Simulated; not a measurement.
SrO (rock salt, Fm-3m), r²SCAN in a plane-wave PAW code, all energies at zero smearing, with the estimated change up to a 700 eV cutoff added, with one set of potentials and settings (totals compare only within such a set). Cell of 2 atoms (1 Sr, 1 O): -4127.060 eV.

| element | reference phase | E (eV/atom) |
|---|---|---|
| Sr | P6_3/mmc, 2 atoms in the cell | -3555.1144 |
| O | C2/m, 4 atoms in the cell, spin-polarised | -566.0281 |

Formation energy per atom, worked out: (-4127.060 − 1×(-3555.1144) − 1×(-566.0281))/2 = -2.959 eV/atom (-285 kJ per mol of atoms), at 0 K, without zero-point energy or fitted corrections.

Measured, for comparison: ΔH_f (eV/atom) -3.07 [room temperature; 298 K; as given in arXiv:1811.08952] against -2.96. The calculation is for a static lattice.

Symmetry was held in the r²SCAN relaxation; phonons on a q-mesh show no instability. The references are the lowest solids computed at this level, not always the standard phases (solids in place of the gases).

Potentials: the later of the program's two PAW sets.
